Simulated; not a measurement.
SnSe2 (CdI2 type): measured values beside static-lattice DFT from the program (plane waves, PAW), each functional on its own relaxed cell.

Basis and source of the measured values:
- c: temperature not stated; as given in Joseph M. Gonzalez, Ivan I. Oleynik, Physical review. B. (2016), arXiv:1609.04381
- gap: indirect; temperature not stated; as given in Joseph M. Gonzalez, Ivan I. Oleynik, Physical review. B. (2016), arXiv:1609.04381
- ΔH_f: room temperature; 298 K; as given in Yubo Zhang, Daniil A. Kitchaev, Julia Yang et al., npj Computational Materials (2018), doi:10.1038/s41524-018-0065-z

```
quantity                           measured    PBE  PBE+D3(BJ)  r²SCAN
---------------------------------  --------  -----  ----------  ------
c (Å)                                 6.140  7.013       6.008   6.527
gap (eV)                               0.98   0.69        0.34    0.99
ΔH_f (eV/atom)                        -0.43  -0.34       -0.35   -0.43
gap with spin–orbit coupling (eV)      0.98      –        0.32       –
```

Where the basis is not the static lattice, differences also hold thermal and zero-point effects, which the calculations leave out.

Relaxed far from the usual cell of the phase: SnSe2, CdI2 type with PBE. Weakly bound layers, chains or molecules computed without a dispersion correction, so cells and soft constants are ill determined: SnSe2, CdI2 type with PBE; SnSe2, CdI2 type with r²SCAN. All cells were relaxed under the symmetry of their starts (and spin orders); stability against distortions was not tested throughout. Scalar-relativistic: spin–orbit coupling is off unless named, which matters more the heavier the elements.

Potentials: the later of the program's two PAW sets.

The program is a plane-wave DFT code.

Formation energies count from the lowest solids of the elements computed at the same level, not from gases.
